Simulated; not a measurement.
**Al2H (doublet): one geometry, many settings at distance Al1–H3 = 1.311 Å**

What do other methods and options give for Al2H (doublet) at this geometry, and how long do they take?

Computed with an electronic-structure code, Gaussian basis. Level: the settings change from run to run.

15 further runs of the same task are left out: 13 that didn't finish, 2 set aside as unsound or not needed.

**1. The system**

The geometry derives from a PBE0/def2-TZVP stationary point (not a proven minimum). One bond is set to the value named and the two fragments are kept rigid.

3 atoms, charge 0, spin multiplicity 2.

Atoms are counted from 1 here; the program's logs count them from 0.

Bond lengths: Al1–Al2 2.677 Å, Al1–H3 1.311 Å. Angles: Al2–Al1–H3 180.0°.

Geometry (Å):

```xyz
3
charge 0, multiplicity 2
Al    0.0000    0.0000    0.4553
Al    0.0000    0.0000   -2.2216
H     0.0000    0.0000    1.7663
```

**2. MRCISD+Q(relaxed)(3,7)/cc-pVDZ**

in.yaml reads:

```yaml
crystal:
  periodic: [false, false, false]
  atoms:
    - {symbol: Al, position_ang: [0.000000, 0.000000, 0.455313]}
    - {symbol: Al, position_ang: [0.000000, 0.000000, -2.221625]}
    - {symbol: H, position_ang: [0.000000, 0.000000, 1.766313]}
basis:
  gaussian: {orbitals: cc-pVDZ}
magnetization: {spin_polarized: false, initial_magnetization: 1}
correlation: {method: fic_mrcisd_q_relaxed, electrons: outside_noble_gas, active_space: {window: {electrons: 3, orbitals: 7}}}
```

Launch:

```
dft run in.yaml --threads 1 --pin off --events-out ev --progress --plain --max-ram 2393MiB
```

Standard output:

```text
Functional definition: HF
  name "HF"
  cite "Fock, Z. Phys. 61, 126 (1930) doi:10.1007/BF01340294"
  parent pbe
  exchange = exact_x
  correlation = 0
406 factors; integrals over basis functions are off by at most 1.3e-3 eV
mean field evaluation 1: about -13178.3044 eV, gradient 7.2e0 eV
mean field evaluation 2: about -13178.3055 eV, gradient 7.2e0 eV
mean field evaluation 4: about -13178.7910 eV, gradient 7.2e-1 eV
mean field evaluation 8: about -13178.8054 eV, gradient 4.8e-3 eV
mean field evaluation 16: about -13178.8054 eV, gradient 1.2e-3 eV
mean field -13178.80542464 eV, -484.3121664405 hartree, gradient 6.4e-6 eV, S^2 0.750000; 4 other end points of the search recorded, 0 dependent functions left out
reference -13178.80542464 eV, -484.3121664405 hartree; 14, 13 occupied and 27, 28 virtual orbitals, 406 factors
state -13179.83321428 eV, -484.3499370130 hartree
contracted CI cycle   1: correlation 0.00000000 eV, 0.0000000000 hartree, residual 9.85e0 eV
contracted CI cycle   2: correlation -2.35119638 eV, -0.0864048734 hartree, residual 1.70e0 eV
contracted CI cycle   3: correlation -2.45096366 eV, -0.0900712532 hartree, residual 6.70e-1 eV
contracted CI cycle   4: correlation -2.46658441 eV, -0.0906453052 hartree, residual 3.03e-1 eV
contracted CI cycle   5: correlation -2.46988521 eV, -0.0907666073 hartree, residual 1.23e-1 eV
contracted CI cycle   6: correlation -2.47042790 eV, -0.0907865507 hartree, residual 5.28e-2 eV
contracted CI cycle   7: correlation -2.47053885 eV, -0.0907906280 hartree, residual 2.81e-2 eV
contracted CI cycle   8: correlation -2.47057011 eV, -0.0907917770 hartree, residual 1.50e-2 eV
contracted CI cycle   9: correlation -2.47057940 eV, -0.0907921182 hartree, residual 7.89e-3 eV
contracted CI cycle  10: correlation -2.47058171 eV, -0.0907922033 hartree, residual 3.42e-3 eV
contracted CI cycle  11: correlation -2.47058211 eV, -0.0907922181 hartree, residual 1.28e-3 eV
state -13179.83321428 eV, -484.3499370130 hartree; corrected -13182.52327580 eV, -484.4487949503 hartree
Total energy: -13182.52327580 eV, -484.4487949503 hartree
```

Run time: 2.3 s. Hardware: 1 thread of Intel Xeon Platinum 8488C, shared host.

From the report: 39 determinants; active occupations 1.88, 1.00, 0.06, 0.04, 0.02, 0.00, 0.00.

**3. CCSD on ROHF/cc-pVDZ**

Edit in.yaml of step 2 so:

```diff
@@ -9,2 +9,5 @@
 magnetization: {spin_polarized: false, initial_magnetization: 1}
-correlation: {method: fic_mrcisd_q_relaxed, electrons: outside_noble_gas, active_space: {window: {electrons: 3, orbitals: 7}}}
+correlation: {method: ccsd, electrons: outside_noble_gas}
+accuracy: high
+scf: {lower_state_search: light}
+output: {forces: true}
```

Launched as before.

Standard output:

```text
Functional definition: HF
  name "HF"
  cite "Fock, Z. Phys. 61, 126 (1930) doi:10.1007/BF01340294"
  parent pbe
  exchange = exact_x
  correlation = 0
793 factors; integrals over basis functions are off by at most 3.3e-9 eV
mean field evaluation 1: about -13178.3032 eV, gradient 7.2e0 eV
mean field evaluation 2: about -13178.3055 eV, gradient 7.2e0 eV
mean field evaluation 4: about -13178.7911 eV, gradient 7.2e-1 eV
mean field evaluation 8: about -13178.8055 eV, gradient 4.8e-3 eV
mean field evaluation 16: about -13178.7882 eV, gradient 7.2e-1 eV
mean field evaluation 32: about -13177.6435 eV, gradient 4.4e0 eV
mean field evaluation 64: about -13176.9609 eV, gradient 2.2e-1 eV
mean field evaluation 96: about -13174.6085 eV, gradient 9.5e-1 eV
mean field evaluation 128: about -13174.6196 eV, gradient 4.6e-2 eV
mean field evaluation 160: about -13176.9162 eV, gradient 6.2e-1 eV
mean field evaluation 192: about -13176.3795 eV, gradient 1.2e0 eV
mean field -13178.80545438 eV, -484.3121675334 hartree, gradient 3.3e-8 eV, S^2 0.750000; 7 other end points of the search recorded, 0 dependent functions left out
mean field evaluation 224: about -13178.8777 eV, gradient 1.3e-3 eV
mean field evaluation 256: about -13178.8776 eV, gradient 3.8e-2 eV
determinant -13178.80545438 eV, -484.3121675334 hartree, with singles and doubles -13182.33903125 eV, -484.4420240879 hartree
determinant -13176.96272244 eV, -484.2444483836 hartree, with singles and doubles -13180.68272832 eV, -484.3811560781 hartree
determinant -13176.34809182 eV, -484.2218611248 hartree, with singles and doubles -13180.14604486 eV, -484.3614333246 hartree
determinant -13175.67853111 eV, -484.1972552225 hartree, with singles and doubles -13179.55417028 eV, -484.3396823350 hartree
10 core orbitals not correlated: weight in the atoms' cores, before any rotation towards them, 1.000 or more for the frozen orbitals, at most 0.000 for the correlated occupied ones
reference -13178.80545438 eV, -484.3121675334 hartree; 4, 3 occupied and 27, 28 virtual orbitals, 793 factors
second order -2.60155746 eV of doubles, -0.03225900 eV of singles
cycle   1  -3.53337278 eV  change    2.0e-4 eV  update   1.1e-3
cycle   2  -3.53313269 eV  change    2.4e-4 eV  update   8.0e-4
cycle   3  -3.53308286 eV  change    5.0e-5 eV  update   3.6e-4
cycle   4  -3.53319587 eV  change   -1.1e-4 eV  update   1.4e-4
cycle   5  -3.53329594 eV  change   -1.0e-4 eV  update   4.5e-5
cycle   6  -3.53334829 eV  change   -5.2e-5 eV  update   2.1e-5
cycle   7  -3.53334901 eV  change   -7.2e-7 eV  update   1.1e-5
cycle   8  -3.53333806 eV  change    1.1e-5 eV  update   4.4e-6
cycle   9  -3.53333485 eV  change    3.2e-6 eV  update   1.2e-6
cycle  10  -3.53333504 eV  change   -2.0e-7 eV  update   4.2e-7
cycle  11  -3.53333527 eV  change   -2.3e-7 eV  update   1.1e-7
cycle  12  -3.53333530 eV  change   -2.6e-8 eV  update   6.0e-8
cycle  13  -3.53333533 eV  change   -3.0e-8 eV  update   3.5e-8
cycle  14  -3.53333531 eV  change    1.7e-8 eV  update   2.9e-8
cycle  15  -3.53333523 eV  change    7.9e-8 eV  update   1.2e-7
cycle  16  -3.53333521 eV  change    1.7e-8 eV  update   4.9e-8
cycle  17  -3.53333522 eV  change   -3.2e-9 eV  update   1.9e-8
cycle  18  -3.53333521 eV  change    2.1e-9 eV  update   8.5e-9
cycle  19  -3.53333521 eV  change    2.2e-9 eV  update   4.4e-9
cycle  20  -3.53333521 eV  change    2.3e-9 eV  update   2.2e-9
cycle  21  -3.53333521 eV  change   3.3e-10 eV  update  8.8e-10
cycle  22  -3.53333521 eV  change  -1.9e-10 eV  update  3.5e-10
the calculation of the forces begins
Total energy: -13182.33878959 eV, -484.4420152074 hartree
Atom 0 at     0.000000     0.000000     0.455313 Å, force    -0.000000     0.000000    -6.770723 eV/Å
Atom 1 at     0.000000     0.000000    -2.221625 Å, force     0.000000    -0.000000    -0.080589 eV/Å
Atom 2 at     0.000000     0.000000     1.766313 Å, force     0.000000    -0.000000     6.851312 eV/Å
Dipole moment:     0.000000    -0.000000     0.188639 e Å
```

It took 3.4 s on 1 thread of Intel Xeon Platinum 8488C, shared host.

From the report: correlation -3.5333 eV; T1 0.023; largest double amplitude 0.08.

**4. BCCD/aug-cc-pVDZ**

in.yaml reads:

```yaml
crystal:
  periodic: [false, false, false]
  atoms:
    - {symbol: Al, position_ang: [0.000000, 0.000000, 0.455313]}
    - {symbol: Al, position_ang: [0.000000, 0.000000, -2.221625]}
    - {symbol: H, position_ang: [0.000000, 0.000000, 1.766313]}
basis:
  gaussian: {orbitals: aug-cc-pVDZ}
magnetization: {spin_polarized: true, initial_magnetization: 1}
hamiltonian: {xc: {name: PBE0}}
correlation: {method: bccd, electrons: valence}
output: {forces: true}
```

Launched as before.

Standard output:

```text
Functional definition: PBE0
  name "PBE0"
  cite "Adamo & Barone, J. Chem. Phys. 110, 6158 (1999) doi:10.1063/1.478522"
  cite "Perdew, Burke & Ernzerhof, Phys. Rev. Lett. 77, 3865 (1996) doi:10.1103/PhysRevLett.77.3865"
  parent pbe
  parameter a = 0.25
  parameter kappa = 0.804
  parameter beta = 0.06672455060314922
  exchange = (1 - a)*pbe_x(kappa = kappa, mu = beta*pi^2/3) + a*exact_x
  correlation = pbe_c(beta = beta)
629 factors; integrals over basis functions are off by at most 7.8e-4 eV
mean field evaluation 1: about -13199.8644 eV, gradient 8.0e0 eV
mean field evaluation 2: about -13199.8792 eV, gradient 7.9e0 eV
mean field evaluation 4: about -13200.5290 eV, gradient 1.8e0 eV
mean field evaluation 8: about -13200.5771 eV, gradient 5.4e-2 eV
mean field evaluation 16: about -13200.5773 eV, gradient 1.4e-4 eV
mean field evaluation 32: about -13200.5598 eV, gradient 1.8e-1 eV
mean field -13200.57726415 eV, -485.1122667850 hartree, gradient 6.9e-6 eV, S^2 0.758725; 4 other end points of the search recorded, 0 dependent functions left out
10 core orbitals not correlated: weight in the atoms' cores, before any rotation towards them, 1.000 or more for the frozen orbitals, at most 0.000 for the correlated occupied ones
reference -13178.70948951 eV, -484.3086408894 hartree; 4, 3 occupied and 49, 50 virtual orbitals, 629 factors
second order -2.76797979 eV of doubles, -0.10223360 eV of singles
cycle   1  -3.43001192 eV  change   -5.6e-1 eV  update   7.7e-2
cycle   2  -3.66548611 eV  change   -2.4e-1 eV  update   3.2e-2
cycle   3  -3.68702888 eV  change   -2.2e-2 eV  update   1.1e-2
cycle   4  -3.69107979 eV  change   -4.1e-3 eV  update   5.1e-3
cycle   5  -3.69150688 eV  change   -4.3e-4 eV  update   2.2e-3
cycle   6  -3.69123878 eV  change    2.7e-4 eV  update   1.0e-3
cycle   7  -3.69131340 eV  change   -7.5e-5 eV  update   4.7e-4
cycle   8  -3.69140894 eV  change   -9.6e-5 eV  update   1.7e-4
cycle   9  -3.69137731 eV  change    3.2e-5 eV  update   8.3e-5
cycle  10  -3.69135891 eV  change    1.8e-5 eV  update   4.5e-5
cycle  11  -3.69136111 eV  change   -2.2e-6 eV  update   2.5e-5
cycle  12  -3.69136308 eV  change   -2.0e-6 eV  update   1.2e-5
cycle  13  -3.69136599 eV  change   -2.9e-6 eV  update   5.4e-6
cycle  14  -3.69136387 eV  change    2.1e-6 eV  update   2.6e-6
cycle  15  -3.69136290 eV  change    9.7e-7 eV  update   1.4e-6
cycle  16  -3.69136264 eV  change    2.6e-7 eV  update   6.5e-7
cycle  17  -3.69136280 eV  change   -1.5e-7 eV  update   2.7e-7
cycle  18  -3.69136286 eV  change   -6.7e-8 eV  update   1.2e-7
cycle  19  -3.69136286 eV  change    7.2e-9 eV  update   6.0e-8
the calculation of the forces begins
Total energy: -13182.40085237 eV, -484.4442959723 hartree
Atom 0 at     0.000000     0.000000     0.455313 Å, force    -0.000000    -0.000000    -6.786216 eV/Å
Atom 1 at     0.000000     0.000000    -2.221625 Å, force     0.000000    -0.000000    -0.113625 eV/Å
Atom 2 at     0.000000     0.000000     1.766313 Å, force     0.000000     0.000000     6.899840 eV/Å
Dipole moment:    -0.000000     0.000000     0.207534 e Å
```

Run time: 11 s. Hardware: 1 thread of Intel Xeon Platinum 8488C, shared host; peak memory 0.33 GiB.

From the report: ⟨S²⟩ of the determinant 0.759 (pure doublet: 0.75); correlation -3.6914 eV; largest double amplitude 0.06.

(Part 1 of 2 ends here.)
